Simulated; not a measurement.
**CH₃B+ (doublet): correlated methods under varied settings**

What do other methods and options give for CH₃B+ (doublet) at this geometry, and how long do they take?

Program: an electronic-structure code, Gaussian basis. Level of theory: the settings change from run to run. These are calculated values, not measurements.

22 further runs of the same task are left out: 1 for a mislabelled method, 6 that didn't finish, 15 set aside as unsound or not needed.

## (1) What is computed

The geometry is a PBE0/def2-TZVP stationary point (not a proven minimum) of the parent state, kept for this charge and spin.

5 atoms, charge 1, spin multiplicity 2.

Atoms are counted from 1 here; the program's logs count them from 0.

Bond lengths: B1–C2 1.511 Å, B1–H3 1.194 Å, C2–H4 1.092 Å, C2–H5 1.087 Å. Angles: C2–B1–H3 128.3°, B1–C2–H4 123.5°, B1–C2–H5 123.0°, H4–C2–H5 113.6°.

## (2) MP2 on UHF/cc-pVDZ

The input, in.yaml:

```yaml
crystal:
  periodic: [false, false, false]
  atoms:
    - {symbol: B, position_ang: [0.000000, -0.166725, 0.821814]}
    - {symbol: C, position_ang: [0.000000, 0.069000, -0.670687]}
    - {symbol: H, position_ang: [0.000000, 0.643783, 1.698084]}
    - {symbol: H, position_ang: [0.000000, 1.062299, -1.123373]}
    - {symbol: H, position_ang: [0.000000, -0.740028, -1.397397]}
basis:
  gaussian: {orbitals: cc-pVDZ}
total_charge: 1
magnetization: {spin_polarized: true, initial_magnetization: 1}
correlation: {method: mp2, electrons: all}
```

Command:

```
> dft run in.yaml --threads 1 --pin off --events-out ev --progress --plain --max-ram 2393MiB
```

Standard output:

```text
Functional definition: HF
  name "HF"
  cite "Fock, Z. Phys. 61, 126 (1930) doi:10.1007/BF01340294"
  parent pbe
  exchange = exact_x
  correlation = 0
393 factors; integrals over basis functions are off by at most 1.1e-3 eV
mean field evaluation 1: about -1736.8081 eV, gradient 1.9e1 eV
mean field evaluation 2: about -1736.8084 eV, gradient 1.9e1 eV
mean field evaluation 4: about -1738.9889 eV, gradient 1.4e0 eV
mean field evaluation 8: about -1739.0201 eV, gradient 8.7e-4 eV
mean field evaluation 16: about -1736.9308 eV, gradient 6.6e-6 eV
mean field -1739.02000009 eV, -63.9078062532 hartree, gradient 2.2e-6 eV, S^2 0.756373; 2 other end points of the search recorded, 0 dependent functions left out
reference -1739.02000009 eV, -63.9078062532 hartree; 7, 6 occupied and 36, 37 virtual orbitals, 393 factors
second order -4.67188074 eV of doubles, -0.00000000 eV of singles
Total energy: -1743.69188083 eV, -64.0794947037 hartree
```

It took 2 s on 1 thread of AMD EPYC, shared host.

From the report: ⟨S²⟩ of the determinant 0.756 (pure doublet: 0.75).

## (3) HF/def2-mTZVP

Edit in.yaml of step 2 so:

```diff
@@ -9,5 +9,6 @@
 basis:
-  gaussian: {orbitals: cc-pVDZ}
+  gaussian: {orbitals: def2-mTZVP}
 total_charge: 1
 magnetization: {spin_polarized: true, initial_magnetization: 1}
-correlation: {method: mp2, electrons: all}
+hamiltonian: {xc: hf}
+output: {orbitals: {seedname: orbitals}}
```

The command is unchanged.

Standard output:

```text
Functional definition: HF
  name "HF"
  cite "Fock, Z. Phys. 61, 126 (1930) doi:10.1007/BF01340294"
  parent pbe
  exchange = exact_x
  correlation = 0
461 factors; integrals over basis functions are off by at most 1.2e-3 eV
mean field evaluation 1: about -1736.6124 eV, gradient 2.2e1 eV
mean field evaluation 2: about -1736.6152 eV, gradient 2.2e1 eV
mean field evaluation 4: about -1739.2074 eV, gradient 1.5e0 eV
mean field evaluation 8: about -1739.2395 eV, gradient 4.2e-3 eV
mean field -1739.23953785 eV, -63.9158741171 hartree, gradient 2.4e-5 eV, S^2 0.756680; 0 other end points of the search recorded, 0 dependent functions left out
reference -1739.23953785 eV, -63.9158741171 hartree; 7, 6 occupied and 40, 41 virtual orbitals, 461 factors
Total energy: -1739.23953785 eV, -63.9158741171 hartree
```

Wall time 1.1 s (1 thread of AMD EPYC, shared host).

From the report: ⟨S²⟩ of the determinant 0.757 (pure doublet: 0.75).

## (4) CISD/cc-pVDZ

Edit in.yaml of step 3 so:

```diff
@@ -9,6 +9,5 @@
 basis:
-  gaussian: {orbitals: def2-mTZVP}
+  gaussian: {orbitals: cc-pVDZ, point_charges: [{charge: 0.50, position_ang: [4.723, -0.738, -0.690]}]}
 total_charge: 1
-magnetization: {spin_polarized: true, initial_magnetization: 1}
-hamiltonian: {xc: hf}
-output: {orbitals: {seedname: orbitals}}
+magnetization: {spin_polarized: false, initial_magnetization: 1}
+correlation: {active_space: {ras: {orbitals: [4, 1, 36], electrons: 9, max_holes: 2, max_particles: 2}, fixed_orbitals: true}}
```

Same command.

Standard output:

```text
Functional definition: HF
  name "HF"
  cite "Fock, Z. Phys. 61, 126 (1930) doi:10.1007/BF01340294"
  parent pbe
  exchange = exact_x
  correlation = 0
393 factors; integrals over basis functions are off by at most 1.1e-3 eV
mean field evaluation 1: about -1735.4146 eV, gradient 2.6e1 eV
mean field evaluation 2: about -1735.4149 eV, gradient 2.6e1 eV
mean field evaluation 4: about -1737.5083 eV, gradient 2.1e0 eV
mean field evaluation 8: about -1737.5311 eV, gradient 1.8e-4 eV
mean field -1737.53110092 eV, -63.8530902177 hartree, gradient 2.7e-6 eV, S^2 0.750000; 0 other end points of the search recorded, 0 dependent functions left out
reference -1737.53110092 eV, -63.8530902177 hartree; 7, 6 occupied and 36, 37 virtual orbitals, 393 factors
state -1742.71373929 eV, -64.0435486652 hartree
Total energy: -1742.71373929 eV, -64.0435486652 hartree
```

Wall time 4.7 s (1 thread of AMD EPYC, shared host).

From the report: 55,121 determinants.

## (5) CASSCF(1,2)/STO-3G

The input, in.yaml:

```yaml
crystal:
  periodic: [false, false, false]
  atoms:
    - {symbol: B, position_ang: [0.000000, -0.166725, 0.821814]}
    - {symbol: C, position_ang: [0.000000, 0.069000, -0.670687]}
    - {symbol: H, position_ang: [0.000000, 0.643783, 1.698084]}
    - {symbol: H, position_ang: [0.000000, 1.062299, -1.123373]}
    - {symbol: H, position_ang: [0.000000, -0.740028, -1.397397]}
basis:
  gaussian: {orbitals: STO-3G}
total_charge: 1
magnetization: {spin_polarized: false, initial_magnetization: 1}
correlation: {active_space: {window: {electrons: 1, orbitals: 2}}}
accuracy: high
scf: {lower_state_search: off}
```

Launched as before.

Standard output:

```text
Functional definition: HF
  name "HF"
  cite "Fock, Z. Phys. 61, 126 (1930) doi:10.1007/BF01340294"
  parent pbe
  exchange = exact_x
  correlation = 0
these checks for a lower state are left out or cut short: stability, starts, cluster_reference, orbital_swaps, neighbouring_geometries, increment
209 factors; integrals over basis functions are off by at most 2.7e-8 eV
mean field evaluation 1: about -1717.2052 eV, gradient 1.6e1 eV
mean field evaluation 2: about -1717.2153 eV, gradient 1.6e1 eV
mean field evaluation 4: about -1718.2177 eV, gradient 1.6e0 eV
mean field evaluation 8: about -1718.2287 eV, gradient 2.2e-2 eV
mean field -1718.22873565 eV, -63.1437413778 hartree, gradient 8.2e-8 eV, S^2 0.750000; 0 other end points of the search recorded, 0 dependent functions left out
reference -1718.22873565 eV, -63.1437413778 hartree; 7, 6 occupied and 6, 7 virtual orbitals, 209 factors
state -1718.22873565 eV, -63.1437413778 hartree
Total energy: -1718.22873565 eV, -63.1437413778 hartree
Checks for a lower state left out: stability, starts, cluster_reference, orbital_swaps, neighbouring_geometries, increment
```

Wall time 0.36 s (1 thread of AMD EPYC, shared host).

From the report: 2 determinants; active occupations 1.00, 0.00. With so small a space the active step adds no correlation: the energy is the mean field's.

## (6) CCSDT/6-31G

Edit in.yaml of step 5 so:

```diff
@@ -9,7 +9,7 @@
 basis:
-  gaussian: {orbitals: STO-3G}
+  gaussian: {orbitals: 6-31G}
 total_charge: 1
-magnetization: {spin_polarized: false, initial_magnetization: 1}
-correlation: {active_space: {window: {electrons: 1, orbitals: 2}}}
-accuracy: high
-scf: {lower_state_search: off}
+magnetization: {spin_polarized: true, initial_magnetization: 1}
+hamiltonian: {xc: {name: PBE}}
+correlation: {method: ccsdt, electrons: valence}
+scf: {lower_state_search: light}
```

Launched as before.

Standard output, cut to the lines that bear on the results:

```text
Functional definition: PBE
  name "PBE"
  cite "Perdew, Burke & Ernzerhof, Phys. Rev. Lett. 77, 3865 (1996) doi:10.1103/PhysRevLett.77.3865"
  parent pbe
[...]
557 factors; integrals over basis functions are off by at most 2.1e-7 eV
[...]
mean field -1746.82987835 eV, -64.1948139854 hartree, gradient 1.7e-6 eV, S^2 0.752424; 0 other end points of the search recorded, 0 dependent functions left out
2 core orbitals not correlated: weight in the atoms' cores, before any rotation towards them, 1.000 or more for the frozen orbitals, at most 0.000 for the correlated occupied ones
reference -1737.98822067 eV, -63.8698890589 hartree; 5, 4 occupied and 17, 18 virtual orbitals, 557 factors
second order -3.11963293 eV of doubles, -0.18726491 eV of singles
cycle   1  -3.65149070 eV  change   -3.5e-1 eV  update   6.2e-2
[...]
cycle  17  -3.97087020 eV  change    1.4e-7 eV  update   6.6e-7
Total energy: -1741.95909087 eV, -64.0158158473 hartree
```

It took 7.5 s on 1 thread of AMD EPYC, shared host.

From the report: ⟨S²⟩ of the determinant 0.752 (pure doublet: 0.75); correlation -3.9709 eV; T1 0.018; largest double amplitude 0.05. The orbitals are Kohn-Sham ones, so correlation energy and T1 don't compare with those on Hartree-Fock orbitals.

## (7) BCCD(T) on ROHF/6-31G

Edit in.yaml of step 6 so:

```diff
@@ -9,7 +9,5 @@
 basis:
-  gaussian: {orbitals: 6-31G}
+  gaussian: {orbitals: 6-31G, fitting: {mean_field: def2-universal-jkfit}}
 total_charge: 1
-magnetization: {spin_polarized: true, initial_magnetization: 1}
-hamiltonian: {xc: {name: PBE}}
-correlation: {method: ccsdt, electrons: valence}
-scf: {lower_state_search: light}
+magnetization: {spin_polarized: false, initial_magnetization: 1}
+correlation: {method: bccd_t, electrons: all}
```

The command is unchanged.

Standard output, cut to the lines that bear on the results:

```text
Functional definition: HF
  name "HF"
  cite "Fock, Z. Phys. 61, 126 (1930) doi:10.1007/BF01340294"
  parent pbe
[...]
204 factors; integrals over basis functions are off by at most 4.9e-2 eV
[...]
mean field -1738.24144136 eV, -63.8791947475 hartree, gradient 1.8e-6 eV, S^2 0.750000; 1 other end points of the search recorded, 0 dependent functions left out
[...]
determinant -1738.24144136 eV, -63.8791947475 hartree, with singles and doubles -1741.97204693 eV, -64.0162919736 hartree
determinant -1736.13805179 eV, -63.8018966067 hartree, with singles and doubles -1739.33439030 eV, -63.9193598805 hartree
reference -1738.24144136 eV, -63.8791947475 hartree; 7, 6 occupied and 17, 18 virtual orbitals, 204 factors
second order -3.00852069 eV of doubles, -0.02163184 eV of singles
cycle   1  -3.72514823 eV  change    5.5e-3 eV  update   6.4e-3
[...]
cycle   8  -3.72303327 eV  change   -2.9e-6 eV  update   8.0e-6
perturbative correction -0.08597143 eV, -0.0031593916 hartree
Total energy: -1742.05044605 eV, -64.0191730881 hartree
```

It took 3 s on 1 thread of AMD EPYC, shared host.

From the report: correlation -3.8090 eV; largest double amplitude 0.04.

## (8) CCSD/cc-pVDZ

Edit in.yaml of step 7 so:

```diff
@@ -9,5 +9,7 @@
 basis:
-  gaussian: {orbitals: 6-31G, fitting: {mean_field: def2-universal-jkfit}}
+  gaussian: {orbitals: cc-pVDZ}
 total_charge: 1
 magnetization: {spin_polarized: false, initial_magnetization: 1}
-correlation: {method: bccd_t, electrons: all}
+hamiltonian: {xc: {name: PBE}}
+correlation: {method: ccsd, electrons: outside_noble_gas, diis_vectors: 1}
+output: {forces: true}
```

The command is unchanged.

Standard output, cut to the lines that bear on the results:

```text
Functional definition: PBE
  name "PBE"
  cite "Perdew, Burke & Ernzerhof, Phys. Rev. Lett. 77, 3865 (1996) doi:10.1103/PhysRevLett.77.3865"
  parent pbe
[...]
393 factors; integrals over basis functions are off by at most 1.1e-3 eV
[...]
mean field -1747.08467471 eV, -64.2041775791 hartree, gradient 5.7e-6 eV, S^2 0.750000; 0 other end points of the search recorded, 0 dependent functions left out
[...]
2 core orbitals not correlated: weight in the atoms' cores, before any rotation towards them, 1.000 or more for the frozen orbitals, at most 0.000 for the correlated occupied ones
reference -1738.58149832 eV, -63.8916916104 hartree; 5, 4 occupied and 36, 37 virtual orbitals, 393 factors
second order -4.83115816 eV of doubles, -0.28334972 eV of singles
cycle   1  -5.58390863 eV  change   -4.8e-1 eV  update   5.5e-2
[...]
cycle  21  -5.79821563 eV  change    7.3e-7 eV  update   1.1e-6
[...]
Total energy: -1744.37971395 eV, -64.1047721048 hartree
Atom 0 at     0.000000    -0.166725     0.821814 Å, force     0.000000     3.308817    -2.088824 eV/Å
Atom 1 at     0.000000     0.069000    -0.670687 Å, force     0.000000    -2.408064     0.775684 eV/Å
Atom 2 at     0.000000     0.643783     1.698084 Å, force    -0.000000    -1.207319     1.395194 eV/Å
Atom 3 at     0.000000     1.062299    -1.123373 Å, force    -0.000000     0.685661     0.378925 eV/Å
Atom 4 at     0.000000    -0.740028    -1.397397 Å, force    -0.000000    -0.379095    -0.460979 eV/Å
Dipole moment:     0.000000    -0.169286     0.293996 e Å
```

Wall time 13 s (1 thread of AMD EPYC, shared host).

From the report: correlation -5.7982 eV; T1 0.022; largest double amplitude 0.04. The orbitals are Kohn-Sham ones, so correlation energy and T1 don't compare with those on Hartree-Fock orbitals.

## (9) MP2 on UHF/6-31G*

Edit in.yaml of step 8 so:

```diff
@@ -9,7 +9,7 @@
 basis:
-  gaussian: {orbitals: cc-pVDZ}
+  gaussian: {orbitals: "6-31G*"}
 total_charge: 1
-magnetization: {spin_polarized: false, initial_magnetization: 1}
-hamiltonian: {xc: {name: PBE}}
-correlation: {method: ccsd, electrons: outside_noble_gas, diis_vectors: 1}
+magnetization: {spin_polarized: true, initial_magnetization: 1}
+correlation: {method: mp2, electrons: outside_noble_gas}
+accuracy: high
 output: {forces: true}
```

Launched as before.

Standard output, cut to the lines that bear on the results:

```text
Functional definition: HF
  name "HF"
  cite "Fock, Z. Phys. 61, 126 (1930) doi:10.1007/BF01340294"
  parent pbe
[...]
775 factors; integrals over basis functions are off by at most 3.4e-9 eV
[...]
mean field -1738.87570531 eV, -63.9025035178 hartree, gradient 2.2e-8 eV, S^2 0.756209; 0 other end points of the search recorded, 0 dependent functions left out
2 core orbitals not correlated: weight in the atoms' cores, before any rotation towards them, 1.000 or more for the frozen orbitals, at most 0.000 for the correlated occupied ones
reference -1738.87570531 eV, -63.9025035178 hartree; 5, 4 occupied and 29, 30 virtual orbitals, 775 factors
second order -4.27873720 eV of doubles, -0.00000000 eV of singles
[...]
Total energy: -1743.15444251 eV, -64.0597442098 hartree
Atom 0 at     0.000000    -0.166725     0.821814 Å, force     0.000000     3.739168    -2.225190 eV/Å
Atom 1 at     0.000000     0.069000    -0.670687 Å, force    -0.000000    -2.459788     0.756690 eV/Å
Atom 2 at     0.000000     0.643783     1.698084 Å, force     0.000000    -1.538669     1.065974 eV/Å
Atom 3 at     0.000000     1.062299    -1.123373 Å, force     0.000000     0.265288     0.559634 eV/Å
Atom 4 at     0.000000    -0.740028    -1.397397 Å, force    -0.000000    -0.005999    -0.157107 eV/Å
Dipole moment:    -0.000000    -0.170785     0.278319 e Å
```

Run time: 3.4 s. Hardware: 1 thread of AMD EPYC, shared host.

From the report: ⟨S²⟩ of the determinant 0.756 (pure doublet: 0.75).

## (10) NEVPT2(5,4)/6-31G*

Edit in.yaml of step 9 so:

```diff
@@ -11,5 +11,5 @@
 total_charge: 1
-magnetization: {spin_polarized: true, initial_magnetization: 1}
-correlation: {method: mp2, electrons: outside_noble_gas}
+magnetization: {spin_polarized: false, initial_magnetization: 1}
+correlation: {method: sc_nevpt2, electrons: all, active_space: {window: {electrons: 5, orbitals: 4}, states: [{multiplicity: 2, weights: [0.5, 1, 1]}], root: 2}}
 accuracy: high
-output: {forces: true}
+scf: {lower_state_search: full}
```

Launched as before.

Standard output, cut to the lines that bear on the results:

```text
Functional definition: HF
  name "HF"
  cite "Fock, Z. Phys. 61, 126 (1930) doi:10.1007/BF01340294"
  parent pbe
[...]
775 factors; integrals over basis functions are off by at most 3.4e-9 eV
[...]
mean field -1738.80995528 eV, -63.9000872489 hartree, gradient 2.6e-8 eV, S^2 0.750000; 5 other end points of the search recorded, 0 dependent functions left out
reference -1738.80995528 eV, -63.9000872489 hartree; 7, 6 occupied and 29, 30 virtual orbitals, 775 factors
state -1738.71363793 eV, -63.8965476516 hartree
state -1736.72061343 eV, -63.8233053520 hartree
state -1733.46184266 eV, -63.7035477352 hartree
state -1738.71363793 eV, -63.8965476516 hartree; corrected -1743.30872859 eV, -64.0654141187 hartree
state -1736.72061343 eV, -63.8233053520 hartree; corrected -1740.70613152 eV, -63.9697704402 hartree
state -1733.46184266 eV, -63.7035477352 hartree; corrected -1738.91129870 eV, -63.9038115507 hartree
Total energy: -1738.91129870 eV, -63.9038115507 hartree
```

It took 5.5 s on 1 thread of AMD EPYC, shared host.

From the report: 12 determinants; active occupations (of the averaged states) 1.99, 1.60, 1.00, 0.41.

## (11) The runs in one table

Where basis and cores are those of an earlier UCCSDT(Q)/cc-pVDZ run (-1744.6113 eV), and the state is the same kind, the miss against it is given.

```tsv
level	correlated	functions	energy (eV)	from UCCSDT(Q) (meV)	time
MP2 on UHF/cc-pVDZ	all	43	-1743.6919		2 s
HF/def2-mTZVP		47	-1739.2395		1.1 s
CISD/cc-pVDZ (beside a point charge)	valence	43	-1742.7137		4.7 s
CASSCF(1,2)/STO-3G		13	-1718.2287		0.36 s
CCSDT/6-31G (on PBE orbitals)	valence	24	-1741.9591		7.5 s
BCCD(T) on ROHF/6-31G	all	24	-1742.0504		3 s
CCSD/cc-pVDZ (on PBE orbitals)	outside noble gas	43	-1744.3797	231.6	13 s
MP2 on UHF/6-31G*	outside noble gas	36	-1743.1544		3.4 s
NEVPT2(5,4)/6-31G* (excited root 2 of an average)	all	36	-1738.9113		5.5 s
```

## (12) Outcome

```
quantity                                 value
    runs                                     9
quickest            CASSCF(1,2)/STO-3G, 0.36 s
 slowest  CCSD/cc-pVDZ (on PBE orbitals), 13 s
```

**Reading.** Total energies in different bases, with other cores or another treatment of relativity can't be set against each other. CCSD/cc-pVDZ (on PBE orbitals) took 35 times as long as CASSCF(1,2)/STO-3G; the jobs differ in more than the method. Cores frozen from Kohn-Sham orbitals shift the total energy.
